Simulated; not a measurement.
# C5H12O: one molecule under many settings, part 2 of 2

Gaussian basis; the settings change from run to run. The steps go on from the part before.

**8. HSE06/x2c-TZVPPall**

Options: multiplicity 3, atoms shaken by 0.15 Å, finite nuclei.

Input file in.yaml:

```yaml
crystal:
  periodic: [false, false, false]
  atoms:
    - {symbol: C, position_ang: [-0.062793, -1.465698, 0.580695]}
    - {symbol: C, position_ang: [0.064850, -0.300210, 0.138887]}
    - {symbol: C, position_ang: [1.757249, 0.157186, 0.609952]}
    - {symbol: C, position_ang: [-0.290817, 0.124980, -1.533479]}
    - {symbol: C, position_ang: [-0.638764, 1.132421, 0.886886]}
    - {symbol: O, position_ang: [-2.120642, 1.177848, 0.784141]}
    - {symbol: H, position_ang: [-0.026347, -1.410493, 1.651513]}
    - {symbol: H, position_ang: [-1.443389, -1.439762, 0.372096]}
    - {symbol: H, position_ang: [0.355337, -2.046023, 0.013741]}
    - {symbol: H, position_ang: [1.956958, 0.969420, -0.380405]}
    - {symbol: H, position_ang: [2.065258, -0.814480, -0.011981]}
    - {symbol: H, position_ang: [1.972782, 0.338118, 1.199584]}
    - {symbol: H, position_ang: [0.048537, 0.653690, -1.980897]}
    - {symbol: H, position_ang: [-1.089078, -0.445109, -1.515094]}
    - {symbol: H, position_ang: [0.651217, -0.889343, -1.885327]}
    - {symbol: H, position_ang: [-0.275681, 2.264480, 0.006035]}
    - {symbol: H, position_ang: [-0.459731, 1.109030, 1.948678]}
    - {symbol: H, position_ang: [-2.232812, 1.040869, -0.663180]}
basis:
  gaussian: {orbitals: x2c-TZVPPall, nuclear_model: gaussian}
magnetization: {spin_polarized: true, initial_magnetization: 2}
hamiltonian: {xc: {name: HSE06}}
output: {forces: true}
```

Command:

```console
$ dft run in.yaml --threads 2 --pin off --events-out ev --progress --plain --max-ram 22528MiB --backend cuda --devices 0, --max-vram 18GiB
```

The program printed:

```text
Functional definition: HSE06
  name "HSE06"
  cite "Heyd, Scuseria & Ernzerhof, J. Chem. Phys. 118, 8207 (2003) doi:10.1063/1.1564060"
  cite "Krukau, Vydrov, Izmaylov & Scuseria, J. Chem. Phys. 125, 224106 (2006) doi:10.1063/1.2404663"
  cite "Heyd & Scuseria, J. Chem. Phys. 120, 7274 (2004) doi:10.1063/1.1668634"
  cite "Ernzerhof & Perdew, J. Chem. Phys. 109, 3313 (1998) doi:10.1063/1.476928"
  cite "Perdew, Burke & Ernzerhof, Phys. Rev. Lett. 77, 3865 (1996) doi:10.1103/PhysRevLett.77.3865"
  parent pbe
  parameter a = 0.25
  parameter omega = 0.11/bohr
  # The whole range is PBE's own exchange, as in plane waves. The composition of these papers is wPBEh.
  exchange = pbe_x - a*pbe_x_sr(omega) + a*exact_x_sr(omega)
  correlation = pbe_c
1759 factors; their error is unknown
136 factors; integrals over basis functions are off by at most 3.8e-7 eV
mean field evaluation 1: about -7367.0585 eV, gradient 7.5e1 eV
mean field evaluation 2: about -7255.7456 eV, gradient 1.4e2 eV
mean field evaluation 4: about -7394.0797 eV, gradient 2.7e1 eV
mean field evaluation 8: about -7397.3795 eV, gradient 1.8e0 eV
mean field evaluation 16: about -7397.3925 eV, gradient 5.8e-2 eV
mean field evaluation 32: about -7396.7592 eV, gradient 5.9e0 eV
mean field -7397.39253368 eV, -271.8491614799 hartree, gradient 1.1e-5 eV, S^2 2.014844; 2 other end points of the search recorded, 0 dependent functions left out
the calculation of the forces begins
reference -7397.39258187 eV, -271.8491632508 hartree; 26, 24 occupied and 328, 330 virtual orbitals, 1759 factors
Total energy: -7397.39258187 eV, -271.8491632508 hartree
Relativity: scalar
Atom 0 at    -0.062793    -1.465698     0.580695 Å, force   -12.329320    -2.399781     8.317366 eV/Å
Atom 1 at     0.064850    -0.300210     0.138887 Å, force     4.115164    19.038152    -4.419751 eV/Å
Atom 2 at     1.757249     0.157186     0.609952 Å, force   -22.287405   -17.942829   -65.841986 eV/Å
Atom 3 at    -0.290817     0.124980    -1.533479 Å, force    -4.503855   -25.205502    20.152658 eV/Å
Atom 4 at    -0.638764     1.132421     0.886886 Å, force    -2.947864     0.595191    -3.179215 eV/Å
Atom 5 at    -2.120642     1.177848     0.784141 Å, force     3.864927    -0.414848     0.826065 eV/Å
Atom 6 at    -0.026347    -1.410493     1.651513 Å, force     0.495015    -1.218168     0.565113 eV/Å
Atom 7 at    -1.443389    -1.439762     0.372096 Å, force     3.338129    -1.545964     0.567097 eV/Å
Atom 8 at     0.355337    -2.046023     0.013741 Å, force     4.483464    -7.537514    -5.290182 eV/Å
Atom 9 at     1.956958     0.969420    -0.380405 Å, force    -0.197022    -1.922530     3.582290 eV/Å
Atom 10 at     2.065258    -0.814480    -0.011981 Å, force     0.675856     2.078542     2.357544 eV/Å
Atom 11 at     1.972782     0.338118     1.199584 Å, force    20.502988    17.043944    57.582886 eV/Å
Atom 12 at     0.048537     0.653690    -1.980897 Å, force    11.819338    21.470576   -16.380703 eV/Å
Atom 13 at    -1.089078    -0.445109    -1.515094 Å, force    -4.321734    -1.688997    -1.585088 eV/Å
Atom 14 at     0.651217    -0.889343    -1.885327 Å, force    -2.229614     2.116341     0.266728 eV/Å
Atom 15 at    -0.275681     2.264480     0.006035 Å, force    -0.839417    -3.522948     2.986903 eV/Å
Atom 16 at    -0.459731     1.109030     1.948678 Å, force     0.662929     0.763145     0.372583 eV/Å
Atom 17 at    -2.232812     1.040869    -0.663180 Å, force    -0.301580     0.293189    -0.880309 eV/Å
Dipole moment:     0.510511    -0.168228     0.299758 e Å
```

Wall time 10 s (1 × H100 (card shared with other runs) with 2 threads of AMD EPYC 7R13, shared host); peak host memory 1 GiB.

Largest force 71.790 eV/Å, dipole 2.96 D, ⟨S²⟩ 2.015.

**9. SVWN5/def2-TZVP**

Input file in.yaml:

```yaml
crystal:
  periodic: [false, false, false]
  atoms:
    - {symbol: C, position_ang: [-0.341712, -1.384150, 0.649448]}
    - {symbol: C, position_ang: [0.138037, -0.083255, 0.015936]}
    - {symbol: C, position_ang: [1.631694, 0.098452, 0.260304]}
    - {symbol: C, position_ang: [-0.135538, -0.104699, -1.485103]}
    - {symbol: C, position_ang: [-0.585912, 1.102083, 0.659703]}
    - {symbol: O, position_ang: [-1.989687, 1.074085, 0.523080]}
    - {symbol: H, position_ang: [-0.102474, -1.409817, 1.716368]}
    - {symbol: H, position_ang: [-1.423310, -1.490127, 0.546197]}
    - {symbol: H, position_ang: [0.136370, -2.246615, 0.177011]}
    - {symbol: H, position_ang: [2.001117, 1.021122, -0.197052]}
    - {symbol: H, position_ang: [2.197993, -0.734454, -0.164481]}
    - {symbol: H, position_ang: [1.853718, 0.140425, 1.330545]}
    - {symbol: H, position_ang: [0.162465, 0.837254, -1.956670]}
    - {symbol: H, position_ang: [-1.194080, -0.279407, -1.698869]}
    - {symbol: H, position_ang: [0.424103, -0.909334, -1.968869]}
    - {symbol: H, position_ang: [-0.173064, 2.038074, 0.254822]}
    - {symbol: H, position_ang: [-0.392502, 1.099901, 1.736394]}
    - {symbol: H, position_ang: [-2.207211, 1.230461, -0.398765]}
basis:
  gaussian: {orbitals: def2-TZVP}
hamiltonian: {xc: {name: SVWN5}}
output: {forces: true}
```

Command:

```console
$ dft run in.yaml --threads 2 --pin off --events-out ev --progress --plain --max-ram 22528MiB --backend cpu
```

The program printed (excerpt; [...] marks lines left out):

```text
Functional definition: SVWN5
  name "SVWN5"
  cite "Dirac, Proc. Camb. Phil. Soc. 26, 376 (1930) doi:10.1017/S0305004100016108"
  cite "Slater, Phys. Rev. 81, 385 (1951) doi:10.1103/PhysRev.81.385"
  cite "Vosko, Wilk & Nusair, Can. J. Phys. 58, 1200 (1980) doi:10.1139/p80-159"
[...]
1579 factors; their error is unknown
[...]
mean field -7365.41565334 eV, -270.6740328024 hartree, gradient 1.6e-5 eV, S^2 0.000000; 0 other end points of the search recorded, 0 dependent functions left out
[...]
reference -7365.41569659 eV, -270.6740343915 hartree; 25, 25 occupied and 233, 233 virtual orbitals, 1579 factors
Total energy: -7365.41569659 eV, -270.6740343915 hartree
Atom 0 at    -0.341712    -1.384150     0.649448 Å, force     0.203584     0.525308    -0.249157 eV/Å
Atom 1 at     0.138037    -0.083255     0.015936 Å, force     0.050908    -0.046486    -0.012047 eV/Å
[...]
Atom 8 at     0.136370    -2.246615     0.177011 Å, force     0.145854    -0.227242    -0.150856 eV/Å
Atom 9 at     2.001117     1.021122    -0.197052 Å, force     0.080791     0.274044    -0.142278 eV/Å
Atom 10 at     2.197993    -0.734454    -0.164481 Å, force     0.137493    -0.250709    -0.129929 eV/Å
Atom 11 at     1.853718     0.140425     1.330545 Å, force     0.037183     0.006760     0.317283 eV/Å
Atom 12 at     0.162465     0.837254    -1.956670 Å, force     0.101161     0.281105    -0.110734 eV/Å
Atom 13 at    -1.194080    -0.279407    -1.698869 Å, force    -0.333391    -0.053493    -0.026913 eV/Å
Atom 14 at     0.424103    -0.909334    -1.968869 Å, force     0.164449    -0.241093    -0.114178 eV/Å
Atom 15 at    -0.173064     2.038074     0.254822 Å, force     0.179698     0.280887    -0.152731 eV/Å
Atom 16 at    -0.392502     1.099901     1.736394 Å, force     0.086549    -0.034363     0.348822 eV/Å
Atom 17 at    -2.207211     1.230461    -0.398765 Å, force    -0.146020     0.090343    -0.673032 eV/Å
Dipole moment:     0.201600     0.017472    -0.257448 e Å
```

It took 4.1 s on 2 threads of AMD EPYC 7R13, shared host.

Largest force 0.754 eV/Å, dipole 1.57 D.

**10. B97/pcseg-2**

This run has a grid of angular degree 23.

in.yaml: that of step 9 with these lines changed.

```diff
@@ -22,4 +22,3 @@
 basis:
-  gaussian: {orbitals: def2-TZVP}
-hamiltonian: {xc: {name: SVWN5}}
-output: {forces: true}
+  gaussian: {orbitals: pcseg-2, final_grid: {core_spheres: 8, valence_spheres: 7, degree: 23}}
+hamiltonian: {xc: {name: B97}}
```

Command:

```console
$ dft run in.yaml --threads 2 --pin off --events-out ev --progress --plain --max-ram 22528MiB --backend cuda --devices 0, --max-vram 18GiB
```

The program printed (excerpt; [...] marks lines left out):

```text
Functional definition: B97
  name "B97"
  cite "Becke, J. Chem. Phys. 107, 8554 (1997) doi:10.1063/1.475007"
[...]
      + integral(e_c_pw_opposite_spin*poly(b97_u_opposite, cos0, cos1, cos2))
1578 factors; their error is unknown
[...]
mean field -7428.50817534 eV, -272.9926402201 hartree, gradient 7.0e-5 eV, S^2 0.000000; 0 other end points of the search recorded, 0 dependent functions left out
reference -7428.50820983 eV, -272.9926414874 hartree; 25, 25 occupied and 323, 323 virtual orbitals, 1578 factors
Total energy: -7428.50820983 eV, -272.9926414874 hartree
```

It took 2.5 s on 1 × H100 (card shared with other runs) with 2 threads of AMD EPYC 7R13, shared host; peak host memory 0.87 GiB.

**11. The runs in one table**

| level | charge | multiplicity | geometry | functions | energy (eV) | time |
| --- | --- | --- | --- | --- | --- | --- |
| PBEsol/def2-SVPD | 0 | 1 | relaxed | 219 | -7386.031 | 19 s |
| LC-wPBE/ANO-RCC-VTZP | 0 | 1 | shaken | 348 | -7403.132 | 11 s |
| PBEsol/aug-pcseg-2 | 0 | 1 | relaxed | 552 | -7390.712 | 3.4 s |
| PBE/aug-cc-pVDZ | 1 | 2 | relaxed | 246 | -7409.574 | 22 s |
| BHLYP/def2-TZVPD | 0 | 1 | shaken | 333 | -7413.625 | 4 s |
| HSE06/cc-pVTZ-DK | 0 | 1 | scaled, point charge | 348 | -7424.049 | 18 s |
| HSE06/x2c-TZVPPall | 0 | 3 | shaken | 354 | -7397.393 | 10 s |
| SVWN5/def2-TZVP | 0 | 1 | relaxed | 258 | -7365.416 | 4.1 s |
| B97/pcseg-2 | 0 | 1 | relaxed | 348 | -7428.508 | 2.5 s |

**12. Summary of results**

This closing draws on all 2 parts.

| quantity | value |
| --- | --- |
| runs | 9 |
| quickest | B97/pcseg-2, 2.5 s |
| slowest | PBE/aug-cc-pVDZ, 22 s |
| spread of total energies, same state and geometry | 63.1 eV |
| dipole, same state and geometry | 1.55 to 1.57 D |

In words: PBE/aug-cc-pVDZ took 9 times as long as B97/pcseg-2. The jobs differ in tasks and options as well as level. Total energies at one charge and spin differ by 63 eV between levels, so only differences within one level mean anything. At the PBE0-D4/def2-TZVP geometry and in the same state, runs without warnings or point charges leave forces up to 0.75 eV/Å (SVWN5/def2-TZVP), against 88.7 eV/Å where the atoms were moved.
